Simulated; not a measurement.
SiS2: competing structures

These are results of an electronic-structure code, DFT PBE, scalar-relativistic, plane waves, PAW, not measurements. All cells share a 420 eV cutoff and Γ-centred k meshes spaced at most 0.3 Å⁻¹ (0.19 for metals, 2π included).

Temperature and zero-point effects are left out. The comparison covers the computed candidates alone. The k mesh leaves about 4 meV/atom of noise in metals. Weakly bound directions are ill-defined at this level, which has no dispersion term (SiS2 Ibam, SiS2 P2_1/c, SiS2 Fmmm, SiS2 Ccc2). No run is spin-polarised.

```csv
#,started from,space group,atoms,V (Å³/atom),ΔE (meV/atom),gap on mesh (eV)
1,database cell,Ibam (No. 72),6,33.0,0,3.09
2,database cell,P2_1/c (No. 14),12,28.2,19,3.46
3,database cell,I-42d (No. 122),6,23.2,51,3.29
4,"sites of a reported VAu2 cell, changed",Fmmm (No. 69),3,35.1,516,1.07
5,beta-cristobalite type,Fd-3m (No. 227),6,39.2,737,0.00
6,"sites of a reported VSi2 cell, changed",P6_422 (No. 181),9,18.7,883,0.00
7,a random cell,Ccc2 (No. 37),6,30.5,1047,0.44
```

The lowest structure: Space group Ibam (No. 72), orthorhombic, a = 6.371 Å, b = 11.106 Å, c = 5.592 Å. Its energy against the elements is -0.682 eV/atom. The zero of energy is the lowest elemental structures computed at the same level; no fitted shifts are applied.

```cif
data_structure
_symmetry_space_group_name_H-M 'Ibam'
_symmetry_Int_Tables_number 72
_cell_length_a 6.3711
_cell_length_b 11.1059
_cell_length_c 5.5924
_cell_angle_alpha 90.000
_cell_angle_beta 90.000
_cell_angle_gamma 90.000
_cell_volume 395.71
loop_
_atom_site_label
_atom_site_type_symbol
_atom_site_symmetry_multiplicity
_atom_site_Wyckoff_symbol
_atom_site_fract_x
_atom_site_fract_y
_atom_site_fract_z
_atom_site_occupancy
Si1 Si 4 a 0.00000 0.00000 0.75000 1
S1 S 8 j 0.81857 0.89622 0.00000 1
```

The second: Space group P2_1/c (No. 14), monoclinic, a = 7.201 Å, b = 8.145 Å, c = 5.934 Å, β = 103.6°. Si has 4 S at 2.14–2.16 Å; S on Wyckoff site e (4 atoms of the primitive cell) is coordinated by 2 Si at 2.15–2.16 Å; S on Wyckoff site e (4 atoms of the primitive cell) is coordinated by 2 Si at 2.14–2.16 Å.

Run times: 13 of the runs behind this (inputs of 2 to 32 atoms) took 1.4 s to 6.2 min of wall time each (median 25 s), on 1 to 10 threads of various Arm Neoverse and Intel Xeon processors (where recorded). Launch command of the longest: `dft run input.yaml --threads 1 --pin off --max-ram 2560MiB --backend cpu --events-out ev --progress --plain --runs-dir out`. Some hosts were shared, so the times are rough. The program was a development build.
